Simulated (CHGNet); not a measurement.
**Cuprite Ag2O**

Method: the machine-learned potential CHGNet-r²SCAN (trained on r²SCAN data).

Cell (relaxed at this level):

```
Ag2O
1.0
    4.77328     0.00000     0.00000
    0.00000     4.77328     0.00000
    0.00000     0.00000     4.77328
Ag O
4 2
Direct
  0.75000   0.25000   0.75000
  0.25000   0.75000   0.75000
  0.75000   0.75000   0.25000
  0.25000   0.25000   0.25000
  0.00000   0.00000   0.00000
  0.50000   0.50000   0.50000
```

```
Property                     Value
-------------------  -------------
lattice parameter a        4.773 Å
volume per atom      18.13 Å³/atom
```

Measured, for comparison: lattice constant a 4.745 Å, equilibrium volume per atom 17.81 Å³/atom (15 K, zero-point motion not removed; as tabulated in Gupta et al. (2014), arXiv:1311.4701). Computed (rounded) less measured: lattice constant a +0.6 %, equilibrium volume per atom +1.8 %.

A machine-learned potential is trained on density-functional data: it inherits that level's misses and adds fitting errors of its own.

Note: the model gives imaginary modes for this phase (in the spectrum interpolated from a supercell); the model's elastic tensor is not positive definite here.
